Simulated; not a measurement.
Antifluorite Mg2Si, treated with r²SCANh (PAW).

Numerical settings: plane-wave cutoff 520 eV, 8×8×8 k mesh, Fermi–Dirac smearing 0.01 eV, scalar-relativistic PAW data made under PBE.

Energies at three volumes about the minimum:

```tsv
V (Å³/atom)	E − E_lowest (meV/atom)
20.626	2.55
21.197	0.00
21.683	2.30
```

Question: Fit a parabola by hand: where is the minimum, what lattice constant follows, and what is the bulk modulus?

Answer: Slopes: (0.00 − 2.55)/(21.197 − 20.626) = -4.466 and (2.30 − 0.00)/(21.683 − 21.197) = 4.733 meV/Å³. Curvature E″ = 2 × (4.733 − (-4.466))/(21.683 − 20.626) = 17.406 meV/Å⁶. From the middle of the first interval, the slope vanishes at V0 = 20.9115 − (-4.466)/17.406 = 21.168 Å³/atom. B = V0 E″ = 21.168 × 17.406 meV/Å³ × 0.1602 GPa per meV/Å³ = 59.0 GPa. With 12 atoms in the cube, a = (12 × 21.168)^(1/3) = 6.333 Å. The full Birch–Murnaghan fit to all volumes gives V0 = 21.157 Å³/atom and B0 = 59.0 GPa.

Measured, for comparison: bulk modulus 55 GPa (temperature not stated, not corrected to a static lattice, our sources range from 47.0 to 55.0; as tabulated in Råsander and Moram (2015), arXiv:1505.02379). Computed (rounded) less measured: bulk modulus not scored (sources differ). A static lattice is as a rule a little smaller and stiffer than an uncorrected measurement, which narrows the difference in the bulk modulus and would widen misses of the other sign.
